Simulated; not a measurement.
According to plane-wave PAW PBE, WSe2 in the hexagonal phase (P6_3/mmc; W on 2c, Se on 4f) relaxes to a = 3.321 Å, c = 15.227 Å. W has 6 nearest neighbours from 2.55 Å (trigonal prismatic); Se has 3 nearest neighbours from 2.55 Å (trigonal pyramidal). Against the elements it lies at -0.56 eV/atom, with no fitted shifts.

The Kohn–Sham gap is 1.47 eV (indirect). The valence maximum lies at K and the conduction minimum on the K–Γ line, 48 % of the way from K (6 equivalent valleys).

Measured, for comparison: gap (eV) 1.20 [bulk 2H; room temperature; as given in Carlos M. O. Bastos, Rafael Besse, Juarez L. F. Da Silva et al., Physical Review Materials (2019), arXiv:1903.08112] against 1.47 (no spin–orbit coupling); a (Å) 3.282 [room temperature; 300 K; as given in arXiv:1605.07067] against 3.321; c (Å) 12.960 [room temperature; 300 K; as given in arXiv:1605.07067] against 15.227 (so far off that another phase or state, or a fault of the measured value, is possible). The calculation is for a static lattice.

The PBE relaxation kept the symmetry of its start. The run is not spin-polarised. The volume lies over 15 % above that of the usual cell of this phase: another minimum, or an error of the functional. A crystal of weakly bound layers computed without a dispersion correction: the cell and the soft elastic constants depend strongly on that. The references are the lowest solids computed at this level, not always the standard phases. Scalar-relativistic: spin–orbit coupling is off unless named, which matters more the heavier the elements.

Potentials: the earlier of the program's two PAW sets.
